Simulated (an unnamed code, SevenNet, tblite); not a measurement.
**Chalcopyrite ZnGeP2, equilibrium lattice constant a**

Reference value: 5.463 Å (measured, temperature not stated, not corrected to a static lattice; as tabulated in Rashkeev et al. (1999), arXiv:cond-mat/9809378).

| level (code) | value (Å) |
|---|---|
| IPEA1-xTB (tblite) | 5.595 |
| SevenNet-l3i5 | 5.498 |
| LDA (unnamed code) | 5.374 |
| PBE (unnamed code) | 5.500 |
| PBEsol (unnamed code) | ___ |
| rVV10 (unnamed code) | 5.521 |
| HSE06 (unnamed code) | ___ |

Problem. Some entries are withheld; supply them.

Solution. 
- PBEsol (unnamed code), value (Å): 5.425
- HSE06 (unnamed code), value (Å): 5.473

Differences against the reference: IPEA1-xTB +2.42 %, SevenNet-l3i5 +0.64 %, LDA -1.63 %, PBE +0.68 %, PBEsol -0.70 %, rVV10 +1.06 %, HSE06 +0.18 %.

Leaving aside IPEA1-xTB (doubt noted below): The reference's temperature isn't stated, so close values are not ranked against it.

The reference isn't brought to a static lattice, while the calculations are for one, so the differences are not the levels' errors alone.  IPEA1-xTB: this parameter set was refitted to ionisation energies, not structures. IPEA1-xTB: the run uses a supercell at the zone centre in place of a k mesh. Cutoffs and k meshes differ between the levels. The unnamed code's density-functional and Hartree–Fock values are scalar-relativistic unless marked +SOC, with PAW data made under PBE.

Machine-learned potentials (SevenNet-l3i5) are trained on DFT data: a solid inside that data is no test of them.

Differences are worked out from the printed values.
